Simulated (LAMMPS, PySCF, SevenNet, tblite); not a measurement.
# Rock-salt LiF, lattice parameter a

Reference value: 3.972 Å (measured, static lattice: zero-point anharmonic expansion removed, our sources range from 3.964 to 3.974; as tabulated in Mejia-Rodriguez and Trickey (2018), arXiv:1807.09216).

| level (code) | value (Å) | error (%) |
|---|---|---|
| ionic model catlow1977 (shell model, LAMMPS) | 3.915 | -1.44 |
| GFN2-xTB (tblite) | 5.070 | +28 |
| SevenNet-l3i5 | 4.085 | +2.84 |
| PBE (PySCF) | 4.066 ± 0.02 | +2.37 |
| PBE0 (PySCF) | 4.009 ± 0.02 | +0.93 |
| Hartree–Fock (PySCF) | 3.982 ± 0.02 | +0.25 |
| MP2 (PySCF) | 4.033 ± 0.02 | +1.54 |

Closest of the ranked levels: Hartree–Fock (+0.25 %). Farthest off among them: GFN2-xTB (+28 %). Within 2 %: ionic model catlow1977, PBE0, Hartree–Fock, MP2.

A ± on a computed value is a rough bar: the spread of its extrapolation, a floor set from checks against published values, or a statistical error. MP2: the Li 1s shell, the only occupied shell of Li⁺, is left out of the correlation, so part of this row's difference from experiment may come from that. GFN2-xTB: the cell moved over 20 % in volume from its start. GFN2-xTB: the method was fitted mainly to molecules. GFN2-xTB: the run uses a supercell at the zone centre in place of a k mesh.

Empirical potentials (ionic model catlow1977) are fitted to chosen data: where that held the value shown, agreement is built in, and what lay outside the fit can be far off. Machine-learned potentials (SevenNet-l3i5) are trained on DFT data: a solid inside that data is no test of them.

Differences are worked out from the printed values.
